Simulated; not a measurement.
# NH₄+ (singlet): one geometry, many settings at scale of all distances = 1.114

Aim: run NH₄+ (singlet) at one geometry under a spread of methods and options, and see what each costs and gives.

Method: the settings change from run to run; program: unnamed code, Gaussian basis.

14 further runs of the same task are left out: 1 for a mislabelled method, 1 for a known fault of the program, 10 that didn't finish, 2 set aside as unsound or not needed.

### Step 1. The system

The geometry derives from a PBE0/def2-TZVP stationary point (not a proven minimum). All distances are scaled together.

5 atoms, charge 1, spin multiplicity 1.

Atoms are counted from 1 here; the program's logs count them from 0.

Bond lengths: N1–H2 1.140 Å, N1–H3 1.140 Å, N1–H4 1.140 Å, N1–H5 1.140 Å. Angles: H2–N1–H3 109.5°, H2–N1–H4 109.5°, H2–N1–H5 109.5°, H3–N1–H4 109.5°, H3–N1–H5 109.5°, H4–N1–H5 109.5°.

### Step 2. MRCISD+Q(relaxed)(4,2)/6-31G*

in.yaml

```yaml
crystal:
  periodic: [false, false, false]
  atoms:
    - {symbol: N, position_ang: [0.000000, 0.000000, 0.000000]}
    - {symbol: H, position_ang: [0.657642, 0.659825, 0.657498]}
    - {symbol: H, position_ang: [-0.660514, -0.655306, 0.659136]}
    - {symbol: H, position_ang: [-0.656127, 0.656812, -0.662013]}
    - {symbol: H, position_ang: [0.658999, -0.661330, -0.654621]}
basis:
  gaussian: {orbitals: "6-31G*"}
total_charge: 1
correlation: {method: fic_mrcisd_q_relaxed, electrons: all, active_space: {window: {electrons: 4, orbitals: 2}}}
scf: {lower_state_search: off}
```

Started as:

```bash
$ dft run in.yaml --threads 1 --pin off --events-out ev --progress --plain --max-ram 2393MiB
```

Output:

```text
Functional definition: HF
  name "HF"
  cite "Fock, Z. Phys. 61, 126 (1930) doi:10.1007/BF01340294"
  parent pbe
  exchange = exact_x
  correlation = 0
these checks for a lower state are left out or cut short: stability, starts, cluster_reference, orbital_swaps, neighbouring_geometries, increment
267 factors; integrals over basis functions are off by at most 6.6e-4 eV
mean field evaluation 1: about -1533.4247 eV, gradient 4.3e1 eV
mean field evaluation 2: about -1533.4222 eV, gradient 4.3e1 eV
mean field evaluation 4: about -1537.0833 eV, gradient 1.4e0 eV
mean field evaluation 8: about -1537.0905 eV, gradient 1.5e-6 eV
mean field -1537.09052862 eV, -56.4870350495 hartree, gradient 1.2e-6 eV, S^2 0.000000; 0 other end points of the search recorded, 0 dependent functions left out
reference -1537.09052862 eV, -56.4870350495 hartree; 5, 5 occupied and 18, 18 virtual orbitals, 267 factors
state -1537.09052862 eV, -56.4870350495 hartree
contracted CI cycle   1: correlation 0.00000000 eV, 0.0000000000 hartree, residual 2.32e1 eV
contracted CI cycle   2: correlation -5.03497580 eV, -0.1850319479 hartree, residual 3.69e0 eV
contracted CI cycle   3: correlation -5.23097686 eV, -0.1922348540 hartree, residual 1.03e0 eV
contracted CI cycle   4: correlation -5.24625566 eV, -0.1927963394 hartree, residual 2.63e-1 eV
contracted CI cycle   5: correlation -5.24720969 eV, -0.1928313995 hartree, residual 7.12e-2 eV
contracted CI cycle   6: correlation -5.24727682 eV, -0.1928338663 hartree, residual 1.80e-2 eV
contracted CI cycle   7: correlation -5.24728151 eV, -0.1928340386 hartree, residual 4.39e-3 eV
contracted CI cycle   8: correlation -5.24728175 eV, -0.1928340478 hartree, residual 1.28e-3 eV
state -1537.09052862 eV, -56.4870350495 hartree; corrected -1542.69033381 eV, -56.6928240943 hartree
WARN: 2 active orbitals are nearly empty or full. The corrections depend on them more than the energy does, and are more stable in an active space without them
Total energy: -1542.69033381 eV, -56.6928240943 hartree
Checks for a lower state left out: stability, starts, cluster_reference, orbital_swaps, neighbouring_geometries, increment
```

It took 0.3 s on 1 thread of Intel Xeon Platinum 8375C at 2.90GHz, shared host.

From the report: 1 determinant; active occupations 2.00, 2.00. The report marks this result as in doubt.

### Step 3. CISDT/STO-3G

in.yaml, as its differences from that of step 2:

```diff
@@ -9,5 +9,5 @@
 basis:
-  gaussian: {orbitals: "6-31G*"}
+  gaussian: {orbitals: STO-3G}
 total_charge: 1
-correlation: {method: fic_mrcisd_q_relaxed, electrons: all, active_space: {window: {electrons: 4, orbitals: 2}}}
-scf: {lower_state_search: off}
+correlation: {active_space: {ras: {orbitals: [4, 0, 4], electrons: 8, max_holes: 3, max_particles: 3}, fixed_orbitals: true}}
+output: {forces: true}
```

The command is unchanged.

Output:

```text
Functional definition: HF
  name "HF"
  cite "Fock, Z. Phys. 61, 126 (1930) doi:10.1007/BF01340294"
  parent pbe
  exchange = exact_x
  correlation = 0
116 factors; integrals over basis functions are off by at most 3.8e-6 eV
mean field evaluation 1: about -1518.7204 eV, gradient 1.6e1 eV
mean field evaluation 2: about -1518.7300 eV, gradient 1.6e1 eV
mean field evaluation 4: about -1519.4260 eV, gradient 1.1e-2 eV
mean field evaluation 8: about -1519.4253 eV, gradient 2.2e-5 eV
mean field -1519.42533100 eV, -55.8378510107 hartree, gradient 3.4e-7 eV, S^2 0.000000; 0 other end points of the search recorded, 0 dependent functions left out
reference -1519.42533100 eV, -55.8378510107 hartree; 5, 5 occupied and 4, 4 virtual orbitals, 116 factors
state -1522.06198483 eV, -55.9347462517 hartree
the calculation of the forces begins
Total energy: -1522.06198483 eV, -55.9347462517 hartree
Atom 0 at     0.000000     0.000000     0.000000 Å, force     0.000000    -0.000000    -0.000005 eV/Å
Atom 1 at     0.657642     0.659825     0.657498 Å, force    -1.632280    -1.637697    -1.631922 eV/Å
Atom 2 at    -0.660514    -0.655306     0.659136 Å, force     1.639408     1.626482    -1.635988 eV/Å
Atom 3 at    -0.656127     0.656812    -0.662013 Å, force     1.628524    -1.630223     1.643131 eV/Å
Atom 4 at     0.658999    -0.661330    -0.654621 Å, force    -1.635652     1.641438     1.624784 eV/Å
Dipole moment:     0.000000    -0.000000    -0.000000 e Å
```

It took 0.09 s on 1 thread of Intel Xeon Platinum 8375C at 2.90GHz, shared host.

From the report: 405 determinants.

### Step 4. CCSD(T) on RHF/cc-pVDZ

in.yaml, as its differences from that of step 3:

```diff
@@ -9,5 +9,5 @@
 basis:
-  gaussian: {orbitals: STO-3G}
+  gaussian: {orbitals: cc-pVDZ, point_charges: [{charge: 0.50, position_ang: [3.333, -0.328, -0.289]}]}
 total_charge: 1
-correlation: {active_space: {ras: {orbitals: [4, 0, 4], electrons: 8, max_holes: 3, max_particles: 3}, fixed_orbitals: true}}
-output: {forces: true}
+magnetization: {spin_polarized: false}
+correlation: {method: ccsd_t, electrons: valence}
```

The command is unchanged.

Output:

```text
Functional definition: HF
  name "HF"
  cite "Fock, Z. Phys. 61, 126 (1930) doi:10.1007/BF01340294"
  parent pbe
  exchange = exact_x
  correlation = 0
312 factors; integrals over basis functions are off by at most 6.4e-4 eV
mean field evaluation 1: about -1531.4631 eV, gradient 4.4e1 eV
mean field evaluation 2: about -1531.4622 eV, gradient 4.4e1 eV
mean field evaluation 4: about -1535.4120 eV, gradient 1.6e0 eV
mean field evaluation 8: about -1535.4235 eV, gradient 1.3e-4 eV
mean field evaluation 16: about -1535.4234 eV, gradient 2.1e-1 eV
mean field -1535.42351835 eV, -56.4257735518 hartree, gradient 1.2e-6 eV, S^2 0.000000; 0 other end points of the search recorded, 0 dependent functions left out
1 core orbitals not correlated: weight in the atoms' cores, before any rotation towards them, 1.000 or more for the frozen orbitals, at most 0.000 for the correlated occupied ones
reference -1535.42351835 eV, -56.4257735518 hartree; 4, 4 occupied and 29, 29 virtual orbitals, 312 factors
second order -5.35636999 eV of doubles, -0.00000000 eV of singles
cycle   1  -5.67271927 eV  change   -3.2e-1 eV  update   4.3e-2
cycle   2  -5.84130291 eV  change   -1.7e-1 eV  update   1.6e-2
cycle   3  -5.86293238 eV  change   -2.2e-2 eV  update   4.3e-3
cycle   4  -5.86513518 eV  change   -2.2e-3 eV  update   1.0e-3
cycle   5  -5.86532766 eV  change   -1.9e-4 eV  update   2.1e-4
cycle   6  -5.86539358 eV  change   -6.6e-5 eV  update   4.2e-5
cycle   7  -5.86540761 eV  change   -1.4e-5 eV  update   8.1e-6
cycle   8  -5.86540532 eV  change    2.3e-6 eV  update   1.7e-6
perturbative correction -0.12224045 eV, -0.0044922536 hartree
Total energy: -1541.41116412 eV, -56.6458154755 hartree
```

Wall time 0.18 s (1 thread of Intel Xeon Platinum 8375C at 2.90GHz, shared host).

From the report: correlation -5.9876 eV; T1 0.006; largest double amplitude 0.04.

### Step 5. MRCISD+Q(6,4)/STO-3G

in.yaml, as its differences from that of step 4:

```diff
@@ -9,5 +9,5 @@
 basis:
-  gaussian: {orbitals: cc-pVDZ, point_charges: [{charge: 0.50, position_ang: [3.333, -0.328, -0.289]}]}
+  gaussian: {orbitals: STO-3G}
 total_charge: 1
-magnetization: {spin_polarized: false}
-correlation: {method: ccsd_t, electrons: valence}
+correlation: {method: fic_mrcisd_q, electrons: all, active_space: {window: {electrons: 6, orbitals: 4}}}
+scf: {lower_state_search: light}
```

Launched as before.

Output:

```text
Functional definition: HF
  name "HF"
  cite "Fock, Z. Phys. 61, 126 (1930) doi:10.1007/BF01340294"
  parent pbe
  exchange = exact_x
  correlation = 0
116 factors; integrals over basis functions are off by at most 3.8e-6 eV
mean field evaluation 1: about -1518.7204 eV, gradient 1.6e1 eV
mean field evaluation 2: about -1518.7300 eV, gradient 1.6e1 eV
mean field evaluation 4: about -1519.4260 eV, gradient 1.1e-2 eV
mean field evaluation 8: about -1519.4253 eV, gradient 2.2e-5 eV
mean field -1519.42533100 eV, -55.8378510107 hartree, gradient 3.4e-7 eV, S^2 0.000000; 0 other end points of the search recorded, 0 dependent functions left out
reference -1519.42533100 eV, -55.8378510107 hartree; 5, 5 occupied and 4, 4 virtual orbitals, 116 factors
state -1519.96249280 eV, -55.8575913427 hartree
contracted CI cycle   1: correlation 0.00000000 eV, 0.0000000000 hartree, residual 1.07e1 eV
contracted CI cycle   2: correlation -1.98112220 eV, -0.0728048981 hartree, residual 2.77e0 eV
contracted CI cycle   3: correlation -2.13453435 eV, -0.0784426905 hartree, residual 5.88e-1 eV
contracted CI cycle   4: correlation -2.14077282 eV, -0.0786719500 hartree, residual 1.53e-1 eV
contracted CI cycle   5: correlation -2.14113339 eV, -0.0786852008 hartree, residual 4.03e-2 eV
contracted CI cycle   6: correlation -2.14115096 eV, -0.0786858466 hartree, residual 1.11e-2 eV
contracted CI cycle   7: correlation -2.14115192 eV, -0.0786858816 hartree, residual 4.31e-3 eV
contracted CI cycle   8: correlation -2.14115197 eV, -0.0786858835 hartree, residual 7.05e-4 eV
state -1519.96249280 eV, -55.8575913427 hartree; corrected -1522.19933500 eV, -55.9397937774 hartree
WARN: 1 active orbitals are nearly empty or full. The corrections depend on them more than the energy does, and are more stable in an active space without them
Total energy: -1522.19933500 eV, -55.9397937774 hartree
```

It took 0.24 s on 1 thread of Intel Xeon Platinum 8375C at 2.90GHz, shared host.

From the report: 16 determinants; active occupations 2.00, 2.00, 1.97, 0.03. The report marks this result as in doubt.

### Step 6. CCSD(T) on UHF/cc-pVDZ

in.yaml, as its differences from that of step 5:

```diff
@@ -9,5 +9,6 @@
 basis:
-  gaussian: {orbitals: STO-3G}
+  gaussian: {orbitals: cc-pVDZ}
 total_charge: 1
-correlation: {method: fic_mrcisd_q, electrons: all, active_space: {window: {electrons: 6, orbitals: 4}}}
-scf: {lower_state_search: light}
+magnetization: {spin_polarized: true, initial_magnetization: 0}
+correlation: {method: ccsd_t, electrons: outside_noble_gas}
+accuracy: high
```

Same command.

Output:

```text
Functional definition: HF
  name "HF"
  cite "Fock, Z. Phys. 61, 126 (1930) doi:10.1007/BF01340294"
  parent pbe
  exchange = exact_x
  correlation = 0
774 factors; integrals over basis functions are off by at most 2.8e-9 eV
mean field evaluation 1: about -1533.5657 eV, gradient 3.1e1 eV
mean field evaluation 2: about -1533.5648 eV, gradient 3.1e1 eV
mean field evaluation 4: about -1537.5163 eV, gradient 1.2e0 eV
mean field evaluation 8: about -1537.5278 eV, gradient 1.2e-4 eV
mean field evaluation 16: about -1537.5278 eV, gradient 2.8e-8 eV
mean field -1537.52782586 eV, -56.5031054266 hartree, gradient 2.8e-8 eV, S^2 0.000000; 0 other end points of the search recorded, 0 dependent functions left out
1 core orbitals not correlated: weight in the atoms' cores, before any rotation towards them, 1.000 or more for the frozen orbitals, at most 0.000 for the correlated occupied ones
reference -1537.52782586 eV, -56.5031054266 hartree; 4, 4 occupied and 29, 29 virtual orbitals, 774 factors
second order -5.35751323 eV of doubles, -0.00000000 eV of singles
cycle   1  -5.67389142 eV  change   -3.2e-1 eV  update   4.3e-2
cycle   2  -5.84227385 eV  change   -1.7e-1 eV  update   1.6e-2
cycle   3  -5.86563108 eV  change   -2.3e-2 eV  update   4.3e-3
cycle   4  -5.86671880 eV  change   -1.1e-3 eV  update   1.0e-3
cycle   5  -5.86669144 eV  change    2.7e-5 eV  update   2.1e-4
cycle   6  -5.86676413 eV  change   -7.3e-5 eV  update   4.4e-5
cycle   7  -5.86676734 eV  change   -3.2e-6 eV  update   8.1e-6
cycle   8  -5.86676588 eV  change    1.5e-6 eV  update   1.7e-6
cycle   9  -5.86676588 eV  change    2.2e-9 eV  update   3.1e-7
cycle  10  -5.86676601 eV  change   -1.3e-7 eV  update   5.2e-8
cycle  11  -5.86676602 eV  change   -1.7e-8 eV  update   1.8e-8
cycle  12  -5.86676602 eV  change    3.9e-9 eV  update   1.2e-8
cycle  13  -5.86676579 eV  change    2.3e-7 eV  update   6.9e-8
cycle  14  -5.86676575 eV  change    3.3e-8 eV  update   1.8e-8
cycle  15  -5.86676575 eV  change    8.0e-9 eV  update   3.8e-9
cycle  16  -5.86676574 eV  change    1.9e-9 eV  update  9.2e-10
cycle  17  -5.86676574 eV  change   4.3e-10 eV  update  2.2e-10
perturbative correction -0.12226471 eV, -0.0044931453 hartree
Total energy: -1543.51685632 eV, -56.7231982363 hartree
```

Wall time 0.69 s (1 thread of Intel Xeon Platinum 8375C at 2.90GHz, shared host).

From the report: ⟨S²⟩ of the determinant 0.000 (pure singlet: 0.00); correlation -5.9890 eV; T1 0.006; largest double amplitude 0.04.

### Step 7. CCSDTQ on RHF/6-31G

in.yaml, as its differences from that of step 6:

```diff
@@ -9,6 +9,6 @@
 basis:
-  gaussian: {orbitals: cc-pVDZ}
+  gaussian: {orbitals: 6-31G}
 total_charge: 1
-magnetization: {spin_polarized: true, initial_magnetization: 0}
-correlation: {method: ccsd_t, electrons: outside_noble_gas}
+magnetization: {spin_polarized: false}
+correlation: {method: ccsdtq, electrons: outside_noble_gas}
 accuracy: high
```

Same command.

Output:

```text
Functional definition: HF
  name "HF"
  cite "Fock, Z. Phys. 61, 126 (1930) doi:10.1007/BF01340294"
  parent pbe
  exchange = exact_x
  correlation = 0
410 factors; integrals over basis functions are off by at most 3.6e-9 eV
mean field evaluation 1: about -1533.0937 eV, gradient 4.2e1 eV
mean field evaluation 2: about -1533.0904 eV, gradient 4.2e1 eV
mean field evaluation 4: about -1536.6743 eV, gradient 1.0e0 eV
mean field evaluation 8: about -1536.6772 eV, gradient 7.1e-5 eV
mean field evaluation 16: about -1536.6772 eV, gradient 2.0e-8 eV
mean field -1536.67715262 eV, -56.4718437614 hartree, gradient 2.0e-8 eV, S^2 0.000000; 0 other end points of the search recorded, 0 dependent functions left out
1 core orbitals not correlated: weight in the atoms' cores, before any rotation towards them, 1.000 or more for the frozen orbitals, at most 0.000 for the correlated occupied ones
reference -1536.67715262 eV, -56.4718437614 hartree; 4, 4 occupied and 12, 12 virtual orbitals, 410 factors
second order -3.58102028 eV of doubles, -0.00000000 eV of singles
cycle   1  -3.80749350 eV  change   -2.3e-1 eV  update   5.0e-2
cycle   2  -4.06477741 eV  change   -2.6e-1 eV  update   2.2e-2
cycle   3  -4.08740173 eV  change   -2.3e-2 eV  update   6.5e-3
cycle   4  -4.08761235 eV  change   -2.1e-4 eV  update   1.6e-3
cycle   5  -4.08903203 eV  change   -1.4e-3 eV  update   4.1e-4
cycle   6  -4.08918628 eV  change   -1.5e-4 eV  update   1.6e-4
cycle   7  -4.08914783 eV  change    3.8e-5 eV  update   3.2e-5
cycle   8  -4.08916976 eV  change   -2.2e-5 eV  update   6.6e-6
cycle   9  -4.08916977 eV  change   -1.3e-8 eV  update   1.6e-6
cycle  10  -4.08916974 eV  change    3.0e-8 eV  update   5.3e-7
cycle  11  -4.08916999 eV  change   -2.5e-7 eV  update   1.7e-7
cycle  12  -4.08916993 eV  change    6.1e-8 eV  update   3.4e-8
cycle  13  -4.08916992 eV  change    1.1e-8 eV  update   1.4e-8
cycle  14  -4.08916992 eV  change  -7.3e-10 eV  update   8.8e-9
cycle  15  -4.08916992 eV  change   4.7e-10 eV  update   2.8e-9
cycle  16  -4.08916992 eV  change   9.9e-10 eV  update  7.6e-10
cycle  17  -4.08916992 eV  change   2.2e-10 eV  update  1.9e-10
Total energy: -1540.76632254 eV, -56.6221179843 hartree
```

Run time: 3.5 s. Hardware: 1 thread of Intel Xeon Platinum 8375C at 2.90GHz, shared host.

From the report: correlation -4.0892 eV; T1 0.009; largest double amplitude 0.06.

### Step 8. All runs side by side

Where basis and cores are those of an earlier RCCSDT(Q)/cc-pVDZ run (-1543.5365 eV), and the state is the same kind, the miss against it is given. † marks a result that the program doubts.

```csv
level,correlated,functions,energy (eV),from RCCSDT(Q) (meV),time
"MRCISD+Q(relaxed)(4,2)/6-31G* †",all,23,-1542.6903,,0.3 s
CISDT/STO-3G,valence,9,-1522.0620,,0.09 s
CCSD(T) on RHF/cc-pVDZ (beside a point charge),valence,34,-1541.4112,,0.18 s
"MRCISD+Q(6,4)/STO-3G †",all,9,-1522.1993,,0.24 s
CCSD(T) on UHF/cc-pVDZ,outside noble gas,34,-1543.5169,19.7,0.69 s
CCSDTQ on RHF/6-31G,outside noble gas,17,-1540.7663,,3.5 s
```

### Step 9. Results

| quantity | value |
| --- | --- |
| runs | 6 |
| quickest | CISDT/STO-3G, 0.09 s |
| slowest | CCSDTQ on RHF/6-31G, 3.5 s |

Total energies in different bases, with other cores or another treatment of relativity can't be set against each other. CCSDTQ on RHF/6-31G took 38 times as long as CISDT/STO-3G; the jobs differ in more than the method.
